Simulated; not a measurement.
**MgH (doublet): wB97M-V, B2PLYP over a scan of the distance Mg1–H2, cc-pVQZ**

How well do these functionals follow the top wave-function level for MgH (doublet) over a scan of the distance Mg1–H2?

Computed with an electronic-structure code, Gaussian basis. Level: cc-pVQZ, all electrons in the functionals, frozen cores in the correlation of double hybrids and RPA.

The runs, in order: wB97M-V, B2PLYP, at 1.380 Å; 1.550 Å; 1.744 Å; 1.947 Å; 2.140 Å; 2.379 Å; 2.859 Å; 3.259 Å; 3.872 Å; 4.665 Å; 5.972 Å.

24 further runs of the same task are left out: 8 for a known fault of the program, 15 that didn't finish, 1 set aside as unsound or not needed. Runs told in other sessions of the task aren't counted.

**1. What is computed**

The geometry derives from a PBE0/def2-TZVP stationary point (not a proven minimum). One bond is set to the value named and the two fragments are kept rigid.

2 atoms, charge 0, spin multiplicity 2.

Atoms are counted from 1 here; the program's logs count them from 0.

Bond lengths: Mg1–H2 1.744 Å.

No dispersion term is added; wB97M-V holds VV10 nonlocal correlation.

The geometry shown and the zero of energy belong to the point 1.744 Å. The yardstick, FCI, and other wave-function levels (R restricted, U unrestricted, valence and pair active spaces) come from earlier runs.

**2. wB97M-V, 1.380 Å**

Input file in.yaml:

```yaml
crystal:
  periodic: [false, false, false]
  atoms:
    - {symbol: Mg, position_ang: [0.000000, 0.000000, 0.000000]}
    - {symbol: H, position_ang: [0.000000, 0.000000, 1.380000]}
basis:
  gaussian: {orbitals: cc-pVQZ}
magnetization: {spin_polarized: true, initial_magnetization: 1}
hamiltonian: {xc: {name: wB97M-V}}
output: {orbitals: {seedname: orbitals}}
```

The run is started by

```
> dft run in.yaml --threads 1 --pin off --events-out ev --progress --plain --max-ram 2393MiB
```

Standard output:

```text
Functional definition: wB97M-V
  name "wB97M-V"
  cite "Mardirossian & Head-Gordon, J. Chem. Phys. 144, 214110 (2016) doi:10.1063/1.4952647"
  cite "Becke, J. Chem. Phys. 107, 8554 (1997) doi:10.1063/1.475007"
  cite "Vydrov & Van Voorhis, J. Chem. Phys. 133, 244103 (2010) doi:10.1063/1.3521275"
  # Of w^i u^j: cxij and so on, Table III.
  parameter omega = 0.3/bohr
  parameter cx = 0.15
  parameter cx01 = 1.007
  parameter cx10 = 0.259
  parameter css00 = 0.443
  parameter css04 = -1.437
  parameter css10 = -4.535
  parameter css20 = -3.390
  parameter css43 = 4.278
  parameter cos00 = 1.000
  parameter cos10 = 1.358
  parameter cos20 = 2.924
  parameter cos21 = -8.812
  parameter cos60 = -1.390
  parameter cos61 = 9.142
  parameter b = 6.0
  parameter c = 0.01
  gx(w, u) = 1 - cx + cx01*u + cx10*w
  gss(w, u) = css00 + css04*u^4 + css10*w + css20*w^2 + css43*w^4*u^3
  gos(w, u) = cos00 + cos10*w + (cos20 + cos21*u)*w^2 + (cos60 + cos61*u)*w^6
  exchange = spin_sum(e_x_unif_sr(omega)*gx(b97_w, b97_u_x)) + cx*exact_x_sr(omega) + exact_x_lr(omega)
  correlation = spin_sum(e_c_pw_mod_same_spin*gss(b97_w, b97_u_same))
      + integral(e_c_pw_mod_opposite_spin*gos(b97_w_opposite, b97_u_opposite)) + vv10(b, c)
371 factors; their error is unknown
110 factors; integrals over basis functions are off by at most 1.3e-4 eV
mean field evaluation 1: about -5457.5551 eV, gradient 6.9e0 eV
mean field evaluation 2: about -5457.9430 eV, gradient 1.7e0 eV
mean field evaluation 4: about -5458.0031 eV, gradient 2.5e-1 eV
mean field evaluation 8: about -5458.0191 eV, gradient 2.3e-2 eV
mean field -5458.01912947 eV, -200.5785034297 hartree, gradient 6.7e-5 eV, S^2 0.751957; 0 other end points of the search recorded, 0 dependent functions left out
reference -5458.01917576 eV, -200.5785051310 hartree; 7, 6 occupied and 82, 83 virtual orbitals, 371 factors
Total energy: -5458.01917576 eV, -200.5785051310 hartree
```

Wall time 3.6 s (1 thread of AMD EPYC 7B13, shared host).

From the report: ⟨S²⟩ of the determinant 0.752 (pure doublet: 0.75).

**3. wB97M-V, 1.550 Å**

Edit in.yaml of step 2 so:

```diff
@@ -4,3 +4,3 @@
     - {symbol: Mg, position_ang: [0.000000, 0.000000, 0.000000]}
-    - {symbol: H, position_ang: [0.000000, 0.000000, 1.380000]}
+    - {symbol: H, position_ang: [0.000000, 0.000000, 1.550000]}
 basis:
```

Same command.

Standard output (excerpt; [...] marks lines left out):

```text
Functional definition: wB97M-V
  name "wB97M-V"
  cite "Mardirossian & Head-Gordon, J. Chem. Phys. 144, 214110 (2016) doi:10.1063/1.4952647"
  cite "Becke, J. Chem. Phys. 107, 8554 (1997) doi:10.1063/1.475007"
  cite "Vydrov & Van Voorhis, J. Chem. Phys. 133, 244103 (2010) doi:10.1063/1.3521275"
  # Of w^i u^j: cxij and so on, Table III.
[...]
  gx(w, u) = 1 - cx + cx01*u + cx10*w
  gss(w, u) = css00 + css04*u^4 + css10*w + css20*w^2 + css43*w^4*u^3
  gos(w, u) = cos00 + cos10*w + (cos20 + cos21*u)*w^2 + (cos60 + cos61*u)*w^6
[...]
      + integral(e_c_pw_mod_opposite_spin*gos(b97_w_opposite, b97_u_opposite)) + vv10(b, c)
371 factors; their error is unknown
110 factors; integrals over basis functions are off by at most 1.3e-4 eV
[...]
mean field -5458.64918433 eV, -200.6016575187 hartree, gradient 7.2e-6 eV, S^2 0.752628; 0 other end points of the search recorded, 0 dependent functions left out
reference -5458.64923240 eV, -200.6016592852 hartree; 7, 6 occupied and 82, 83 virtual orbitals, 371 factors
Total energy: -5458.64923240 eV, -200.6016592852 hartree
```

Run time: 3.3 s. Hardware: 1 thread of AMD EPYC 7B13, shared host.

From the report: ⟨S²⟩ of the determinant 0.753 (pure doublet: 0.75).

**4. wB97M-V, 1.744 Å**

Edit in.yaml of step 3 so:

```diff
@@ -4,3 +4,3 @@
     - {symbol: Mg, position_ang: [0.000000, 0.000000, 0.000000]}
-    - {symbol: H, position_ang: [0.000000, 0.000000, 1.550000]}
+    - {symbol: H, position_ang: [0.000000, 0.000000, 1.744200]}
 basis:
```

Launched as before.

Standard output (excerpt; [...] marks lines left out):

```text
Functional definition: wB97M-V
  name "wB97M-V"
  cite "Mardirossian & Head-Gordon, J. Chem. Phys. 144, 214110 (2016) doi:10.1063/1.4952647"
  cite "Becke, J. Chem. Phys. 107, 8554 (1997) doi:10.1063/1.475007"
  cite "Vydrov & Van Voorhis, J. Chem. Phys. 133, 244103 (2010) doi:10.1063/1.3521275"
  # Of w^i u^j: cxij and so on, Table III.
[...]
  gx(w, u) = 1 - cx + cx01*u + cx10*w
  gss(w, u) = css00 + css04*u^4 + css10*w + css20*w^2 + css43*w^4*u^3
  gos(w, u) = cos00 + cos10*w + (cos20 + cos21*u)*w^2 + (cos60 + cos61*u)*w^6
[...]
      + integral(e_c_pw_mod_opposite_spin*gos(b97_w_opposite, b97_u_opposite)) + vv10(b, c)
371 factors; their error is unknown
110 factors; integrals over basis functions are off by at most 1.3e-4 eV
[...]
mean field -5458.82151302 eV, -200.6079904814 hartree, gradient 7.9e-5 eV, S^2 0.754084; 0 other end points of the search recorded, 0 dependent functions left out
reference -5458.82156121 eV, -200.6079922524 hartree; 7, 6 occupied and 82, 83 virtual orbitals, 371 factors
Total energy: -5458.82156121 eV, -200.6079922524 hartree
```

Run time: 3.3 s. Hardware: 1 thread of AMD EPYC 7B13, shared host.

From the report: ⟨S²⟩ of the determinant 0.754 (pure doublet: 0.75).

**5. wB97M-V, 1.947 Å**

Input file in.yaml:

```yaml
crystal:
  periodic: [false, false, false]
  atoms:
    - {symbol: Mg, position_ang: [0.000000, 0.000000, 0.000000]}
    - {symbol: H, position_ang: [0.000000, 0.000000, 1.947000]}
basis:
  gaussian: {orbitals: cc-pVQZ}
magnetization: {spin_polarized: true, initial_magnetization: 1}
hamiltonian: {xc: {name: wB97M-V}}
output: {forces: true, orbitals: {seedname: orbitals}}
```

Launched as before.

Standard output (excerpt; [...] marks lines left out):

```text
Functional definition: wB97M-V
  name "wB97M-V"
  cite "Mardirossian & Head-Gordon, J. Chem. Phys. 144, 214110 (2016) doi:10.1063/1.4952647"
  cite "Becke, J. Chem. Phys. 107, 8554 (1997) doi:10.1063/1.475007"
  cite "Vydrov & Van Voorhis, J. Chem. Phys. 133, 244103 (2010) doi:10.1063/1.3521275"
  # Of w^i u^j: cxij and so on, Table III.
[...]
  gx(w, u) = 1 - cx + cx01*u + cx10*w
  gss(w, u) = css00 + css04*u^4 + css10*w + css20*w^2 + css43*w^4*u^3
  gos(w, u) = cos00 + cos10*w + (cos20 + cos21*u)*w^2 + (cos60 + cos61*u)*w^6
[...]
      + integral(e_c_pw_mod_opposite_spin*gos(b97_w_opposite, b97_u_opposite)) + vv10(b, c)
371 factors; their error is unknown
110 factors; integrals over basis functions are off by at most 1.3e-4 eV
[...]
mean field -5458.69054877 eV, -200.6031776341 hartree, gradient 1.8e-5 eV, S^2 0.756992; 0 other end points of the search recorded, 0 dependent functions left out
[...]
reference -5458.69059687 eV, -200.6031794015 hartree; 7, 6 occupied and 82, 83 virtual orbitals, 371 factors
Total energy: -5458.69059687 eV, -200.6031794015 hartree
Atom 0 at     0.000000     0.000000     0.000000 Å, force     0.000000    -0.000000     1.077785 eV/Å
Atom 1 at     0.000000     0.000000     1.947000 Å, force     0.000000     0.000000    -1.077785 eV/Å
Dipole moment:     0.000000     0.000000    -0.421972 e Å
```

It took 4 s on 1 thread of AMD EPYC 7B13, shared host.

From the report: ⟨S²⟩ of the determinant 0.757 (pure doublet: 0.75).

From 1.744 Å: +3.0 kcal/mol.

**6. wB97M-V, 2.140 Å**

Input file in.yaml:

```yaml
crystal:
  periodic: [false, false, false]
  atoms:
    - {symbol: Mg, position_ang: [0.000000, 0.000000, 0.000000]}
    - {symbol: H, position_ang: [0.000000, 0.000000, 2.140000]}
basis:
  gaussian: {orbitals: cc-pVQZ}
magnetization: {spin_polarized: true, initial_magnetization: 1}
hamiltonian: {xc: {name: wB97M-V}}
output: {orbitals: {seedname: orbitals}}
```

The command is unchanged.

Standard output (excerpt; [...] marks lines left out):

```text
Functional definition: wB97M-V
  name "wB97M-V"
  cite "Mardirossian & Head-Gordon, J. Chem. Phys. 144, 214110 (2016) doi:10.1063/1.4952647"
  cite "Becke, J. Chem. Phys. 107, 8554 (1997) doi:10.1063/1.475007"
  cite "Vydrov & Van Voorhis, J. Chem. Phys. 133, 244103 (2010) doi:10.1063/1.3521275"
  # Of w^i u^j: cxij and so on, Table III.
[...]
  gx(w, u) = 1 - cx + cx01*u + cx10*w
  gss(w, u) = css00 + css04*u^4 + css10*w + css20*w^2 + css43*w^4*u^3
  gos(w, u) = cos00 + cos10*w + (cos20 + cos21*u)*w^2 + (cos60 + cos61*u)*w^6
[...]
      + integral(e_c_pw_mod_opposite_spin*gos(b97_w_opposite, b97_u_opposite)) + vv10(b, c)
371 factors; their error is unknown
110 factors; integrals over basis functions are off by at most 1.3e-4 eV
[...]
mean field -5458.44385001 eV, -200.5941116217 hartree, gradient 2.3e-5 eV, S^2 0.761980; 0 other end points of the search recorded, 0 dependent functions left out
reference -5458.44389797 eV, -200.5941133843 hartree; 7, 6 occupied and 82, 83 virtual orbitals, 371 factors
Total energy: -5458.44389797 eV, -200.5941133843 hartree
```

It took 3.8 s on 1 thread of AMD EPYC 7B13, shared host.

From the report: ⟨S²⟩ of the determinant 0.762 (pure doublet: 0.75).

From 1.744 Å: +8.7 kcal/mol.

**7. wB97M-V, 2.379 Å**

Edit in.yaml of step 6 so:

```diff
@@ -4,3 +4,3 @@
     - {symbol: Mg, position_ang: [0.000000, 0.000000, 0.000000]}
-    - {symbol: H, position_ang: [0.000000, 0.000000, 2.140000]}
+    - {symbol: H, position_ang: [0.000000, 0.000000, 2.379000]}
 basis:
```

Launched as before.

Standard output (excerpt; [...] marks lines left out):

```text
Functional definition: wB97M-V
  name "wB97M-V"
  cite "Mardirossian & Head-Gordon, J. Chem. Phys. 144, 214110 (2016) doi:10.1063/1.4952647"
  cite "Becke, J. Chem. Phys. 107, 8554 (1997) doi:10.1063/1.475007"
  cite "Vydrov & Van Voorhis, J. Chem. Phys. 133, 244103 (2010) doi:10.1063/1.3521275"
  # Of w^i u^j: cxij and so on, Table III.
[...]
  gx(w, u) = 1 - cx + cx01*u + cx10*w
  gss(w, u) = css00 + css04*u^4 + css10*w + css20*w^2 + css43*w^4*u^3
  gos(w, u) = cos00 + cos10*w + (cos20 + cos21*u)*w^2 + (cos60 + cos61*u)*w^6
[...]
      + integral(e_c_pw_mod_opposite_spin*gos(b97_w_opposite, b97_u_opposite)) + vv10(b, c)
371 factors; their error is unknown
110 factors; integrals over basis functions are off by at most 1.3e-4 eV
[...]
mean field -5458.11235332 eV, -200.5819293430 hartree, gradient 1.8e-5 eV, S^2 0.771377; 0 other end points of the search recorded, 0 dependent functions left out
reference -5458.11240097 eV, -200.5819310943 hartree; 7, 6 occupied and 82, 83 virtual orbitals, 371 factors
Total energy: -5458.11240097 eV, -200.5819310943 hartree
```

Wall time 3.5 s (1 thread of AMD EPYC 7B13, shared host).

From the report: ⟨S²⟩ of the determinant 0.771 (pure doublet: 0.75).

From 1.744 Å: +16.4 kcal/mol.

**8. wB97M-V, 2.859 Å**

Input file in.yaml:

```yaml
crystal:
  periodic: [false, false, false]
  atoms:
    - {symbol: Mg, position_ang: [0.000000, 0.000000, 0.000000]}
    - {symbol: H, position_ang: [0.000000, 0.000000, 2.859000]}
basis:
  gaussian: {orbitals: cc-pVQZ}
magnetization: {spin_polarized: true, initial_magnetization: 1}
hamiltonian: {xc: {name: wB97M-V}}
output: {forces: true, orbitals: {seedname: orbitals}}
```

Same command.

Standard output (excerpt; [...] marks lines left out):

```text
Functional definition: wB97M-V
  name "wB97M-V"
  cite "Mardirossian & Head-Gordon, J. Chem. Phys. 144, 214110 (2016) doi:10.1063/1.4952647"
  cite "Becke, J. Chem. Phys. 107, 8554 (1997) doi:10.1063/1.475007"
  cite "Vydrov & Van Voorhis, J. Chem. Phys. 133, 244103 (2010) doi:10.1063/1.3521275"
  # Of w^i u^j: cxij and so on, Table III.
[...]
  gx(w, u) = 1 - cx + cx01*u + cx10*w
  gss(w, u) = css00 + css04*u^4 + css10*w + css20*w^2 + css43*w^4*u^3
  gos(w, u) = cos00 + cos10*w + (cos20 + cos21*u)*w^2 + (cos60 + cos61*u)*w^6
[...]
      + integral(e_c_pw_mod_opposite_spin*gos(b97_w_opposite, b97_u_opposite)) + vv10(b, c)
371 factors; their error is unknown
110 factors; integrals over basis functions are off by at most 1.3e-4 eV
[...]
mean field -5457.67951043 eV, -200.5660226604 hartree, gradient 4.9e-5 eV, S^2 0.769176; 0 other end points of the search recorded, 0 dependent functions left out
[...]
reference -5457.67955660 eV, -200.5660243571 hartree; 7, 6 occupied and 82, 83 virtual orbitals, 371 factors
Total energy: -5457.67955660 eV, -200.5660243571 hartree
Atom 0 at     0.000000     0.000000     0.000000 Å, force     0.000000     0.000000     0.486936 eV/Å
Atom 1 at     0.000000     0.000000     2.859000 Å, force     0.000000     0.000000    -0.486936 eV/Å
Dipole moment:     0.000000    -0.000000    -0.280073 e Å
```

It took 4.5 s on 1 thread of AMD EPYC 7B13, shared host.

From the report: ⟨S²⟩ of the determinant 0.769 (pure doublet: 0.75).

From 1.744 Å: +26.3 kcal/mol.

**9. wB97M-V, 3.259 Å**

Edit in.yaml of step 8 so:

```diff
@@ -4,3 +4,3 @@
     - {symbol: Mg, position_ang: [0.000000, 0.000000, 0.000000]}
-    - {symbol: H, position_ang: [0.000000, 0.000000, 2.859000]}
+    - {symbol: H, position_ang: [0.000000, 0.000000, 3.259000]}
 basis:
```

Same command.

Standard output (excerpt; [...] marks lines left out):

```text
Functional definition: wB97M-V
  name "wB97M-V"
  cite "Mardirossian & Head-Gordon, J. Chem. Phys. 144, 214110 (2016) doi:10.1063/1.4952647"
  cite "Becke, J. Chem. Phys. 107, 8554 (1997) doi:10.1063/1.475007"
  cite "Vydrov & Van Voorhis, J. Chem. Phys. 133, 244103 (2010) doi:10.1063/1.3521275"
  # Of w^i u^j: cxij and so on, Table III.
[...]
  gx(w, u) = 1 - cx + cx01*u + cx10*w
  gss(w, u) = css00 + css04*u^4 + css10*w + css20*w^2 + css43*w^4*u^3
  gos(w, u) = cos00 + cos10*w + (cos20 + cos21*u)*w^2 + (cos60 + cos61*u)*w^6
[...]
      + integral(e_c_pw_mod_opposite_spin*gos(b97_w_opposite, b97_u_opposite)) + vv10(b, c)
371 factors; their error is unknown
110 factors; integrals over basis functions are off by at most 1.3e-4 eV
[...]
mean field -5457.57399147 eV, -200.5621449101 hartree, gradient 2.2e-5 eV, S^2 0.755999; 0 other end points of the search recorded, 0 dependent functions left out
[...]
reference -5457.57403730 eV, -200.5621465941 hartree; 7, 6 occupied and 82, 83 virtual orbitals, 371 factors
Total energy: -5457.57403730 eV, -200.5621465941 hartree
Atom 0 at     0.000000     0.000000     0.000000 Å, force     0.000000    -0.000000     0.116745 eV/Å
Atom 1 at     0.000000     0.000000     3.259000 Å, force    -0.000000    -0.000000    -0.116745 eV/Å
Dipole moment:     0.000000    -0.000000    -0.089829 e Å
```

It took 18 s on 1 thread of AMD EPYC 7B13, shared host.

From the report: ⟨S²⟩ of the determinant 0.756 (pure doublet: 0.75).

From 1.744 Å: +28.8 kcal/mol.

**10. wB97M-V, 3.872 Å**

Input file in.yaml:

```yaml
crystal:
  periodic: [false, false, false]
  atoms:
    - {symbol: Mg, position_ang: [0.000000, 0.000000, 0.000000]}
    - {symbol: H, position_ang: [0.000000, 0.000000, 3.872000]}
basis:
  gaussian: {orbitals: cc-pVQZ}
magnetization: {spin_polarized: true, initial_magnetization: 1}
hamiltonian: {xc: {name: wB97M-V}}
output: {orbitals: {seedname: orbitals}}
```

Launched as before.

Standard output (excerpt; [...] marks lines left out):

```text
Functional definition: wB97M-V
  name "wB97M-V"
  cite "Mardirossian & Head-Gordon, J. Chem. Phys. 144, 214110 (2016) doi:10.1063/1.4952647"
  cite "Becke, J. Chem. Phys. 107, 8554 (1997) doi:10.1063/1.475007"
  cite "Vydrov & Van Voorhis, J. Chem. Phys. 133, 244103 (2010) doi:10.1063/1.3521275"
  # Of w^i u^j: cxij and so on, Table III.
[...]
  gx(w, u) = 1 - cx + cx01*u + cx10*w
  gss(w, u) = css00 + css04*u^4 + css10*w + css20*w^2 + css43*w^4*u^3
  gos(w, u) = cos00 + cos10*w + (cos20 + cos21*u)*w^2 + (cos60 + cos61*u)*w^6
[...]
      + integral(e_c_pw_mod_opposite_spin*gos(b97_w_opposite, b97_u_opposite)) + vv10(b, c)
371 factors; their error is unknown
110 factors; integrals over basis functions are off by at most 1.3e-4 eV
[...]
mean field -5457.54768156 eV, -200.5611780385 hartree, gradient 1.4e-5 eV, S^2 0.750529; 0 other end points of the search recorded, 0 dependent functions left out
reference -5457.54772819 eV, -200.5611797521 hartree; 7, 6 occupied and 82, 83 virtual orbitals, 371 factors
Total energy: -5457.54772819 eV, -200.5611797521 hartree
```

Run time: 16 s. Hardware: 1 thread of AMD EPYC 7B13, shared host.

From the report: ⟨S²⟩ of the determinant 0.751 (pure doublet: 0.75).

From 1.744 Å: +29.4 kcal/mol.

**11. wB97M-V, 4.665 Å**

Edit in.yaml of step 10 so:

```diff
@@ -4,3 +4,3 @@
     - {symbol: Mg, position_ang: [0.000000, 0.000000, 0.000000]}
-    - {symbol: H, position_ang: [0.000000, 0.000000, 3.872000]}
+    - {symbol: H, position_ang: [0.000000, 0.000000, 4.665000]}
 basis:
```

Launched as before.

Standard output (excerpt; [...] marks lines left out):

```text
Functional definition: wB97M-V
  name "wB97M-V"
  cite "Mardirossian & Head-Gordon, J. Chem. Phys. 144, 214110 (2016) doi:10.1063/1.4952647"
  cite "Becke, J. Chem. Phys. 107, 8554 (1997) doi:10.1063/1.475007"
  cite "Vydrov & Van Voorhis, J. Chem. Phys. 133, 244103 (2010) doi:10.1063/1.3521275"
  # Of w^i u^j: cxij and so on, Table III.
[...]
  gx(w, u) = 1 - cx + cx01*u + cx10*w
  gss(w, u) = css00 + css04*u^4 + css10*w + css20*w^2 + css43*w^4*u^3
  gos(w, u) = cos00 + cos10*w + (cos20 + cos21*u)*w^2 + (cos60 + cos61*u)*w^6
[...]
      + integral(e_c_pw_mod_opposite_spin*gos(b97_w_opposite, b97_u_opposite)) + vv10(b, c)
371 factors; their error is unknown
110 factors; integrals over basis functions are off by at most 1.3e-4 eV
[...]
mean field -5457.55169670 eV, -200.5613255922 hartree, gradient 1.3e-5 eV, S^2 0.750016; 0 other end points of the search recorded, 0 dependent functions left out
reference -5457.55174485 eV, -200.5613273620 hartree; 7, 6 occupied and 82, 83 virtual orbitals, 371 factors
Total energy: -5457.55174485 eV, -200.5613273620 hartree
```

Wall time 14 s (1 thread of AMD EPYC 7B13, shared host).

From the report: ⟨S²⟩ of the determinant 0.750 (pure doublet: 0.75).

From 1.744 Å: +29.3 kcal/mol.

**12. wB97M-V, 5.972 Å**

Input file in.yaml:

```yaml
crystal:
  periodic: [false, false, false]
  atoms:
    - {symbol: Mg, position_ang: [0.000000, 0.000000, 0.000000]}
    - {symbol: H, position_ang: [0.000000, 0.000000, 5.972000]}
basis:
  gaussian: {orbitals: cc-pVQZ}
magnetization: {spin_polarized: true, initial_magnetization: 1}
hamiltonian: {xc: {name: wB97M-V}}
output: {forces: true, orbitals: {seedname: orbitals}}
```

Launched as before.

Standard output (excerpt; [...] marks lines left out):

```text
Functional definition: wB97M-V
  name "wB97M-V"
  cite "Mardirossian & Head-Gordon, J. Chem. Phys. 144, 214110 (2016) doi:10.1063/1.4952647"
  cite "Becke, J. Chem. Phys. 107, 8554 (1997) doi:10.1063/1.475007"
  cite "Vydrov & Van Voorhis, J. Chem. Phys. 133, 244103 (2010) doi:10.1063/1.3521275"
  # Of w^i u^j: cxij and so on, Table III.
[...]
  gx(w, u) = 1 - cx + cx01*u + cx10*w
  gss(w, u) = css00 + css04*u^4 + css10*w + css20*w^2 + css43*w^4*u^3
  gos(w, u) = cos00 + cos10*w + (cos20 + cos21*u)*w^2 + (cos60 + cos61*u)*w^6
[...]
      + integral(e_c_pw_mod_opposite_spin*gos(b97_w_opposite, b97_u_opposite)) + vv10(b, c)
371 factors; their error is unknown
110 factors; integrals over basis functions are off by at most 1.3e-4 eV
[...]
mean field -5457.55235374 eV, -200.5613497381 hartree, gradient 1.1e-5 eV, S^2 0.750001; 0 other end points of the search recorded, 0 dependent functions left out
[...]
reference -5457.55240536 eV, -200.5613516352 hartree; 7, 6 occupied and 82, 83 virtual orbitals, 371 factors
Total energy: -5457.55240536 eV, -200.5613516352 hartree
Atom 0 at     0.000000     0.000000     0.000000 Å, force     0.000000    -0.000000     0.001230 eV/Å
Atom 1 at     0.000000     0.000000     5.972000 Å, force    -0.000000    -0.000000    -0.001230 eV/Å
Dipole moment:    -0.000000     0.000000     0.001800 e Å
```

Wall time 3.4 s (1 thread of AMD EPYC 7B13, shared host).

From the report: ⟨S²⟩ of the determinant 0.750 (pure doublet: 0.75).

From 1.744 Å: +29.3 kcal/mol.

**13. B2PLYP, 1.380 Å**

Input file in.yaml:

```yaml
crystal:
  periodic: [false, false, false]
  atoms:
    - {symbol: Mg, position_ang: [0.000000, 0.000000, 0.000000]}
    - {symbol: H, position_ang: [0.000000, 0.000000, 1.380000]}
basis:
  gaussian: {orbitals: cc-pVQZ}
magnetization: {spin_polarized: true, initial_magnetization: 1}
hamiltonian: {xc: {name: B2PLYP}}
correlation: {electrons: outside_noble_gas}
```

Launched as before.

Standard output (excerpt; [...] marks lines left out):

```text
Functional definition: B2PLYP
  name "B2PLYP"
  cite "Grimme, J. Chem. Phys. 124, 034108 (2006) doi:10.1063/1.2148954"
  cite "Becke, Phys. Rev. A 38, 3098 (1988) doi:10.1103/PhysRevA.38.3098"
  cite "Lee, Yang & Parr, Phys. Rev. B 37, 785 (1988) doi:10.1103/PhysRevB.37.785"
[...]
499 factors; integrals over basis functions are off by at most 1.0e-3 eV
[...]
mean field -5455.12812012 eV, -200.4722607956 hartree, gradient 1.0e-6 eV, S^2 0.753779; 0 other end points of the search recorded, 0 dependent functions left out
5 core orbitals not correlated: weight in the atoms' cores, before any rotation towards them, 1.000 or more for the frozen orbitals, at most 0.000 for the correlated occupied ones
reference -5455.12823883 eV, -200.4722651584 hartree; 2, 1 occupied and 82, 83 virtual orbitals, 499 factors
second order -1.12469962 eV of doubles, -0.00000000 eV of singles
Total energy: -5455.43190773 eV, -200.4834247846 hartree
```

Wall time 1.5 s (1 thread of AMD EPYC 7B13, shared host).

From the report: ⟨S²⟩ of the determinant 0.754 (pure doublet: 0.75).

(Continued in part 2 of 2.)
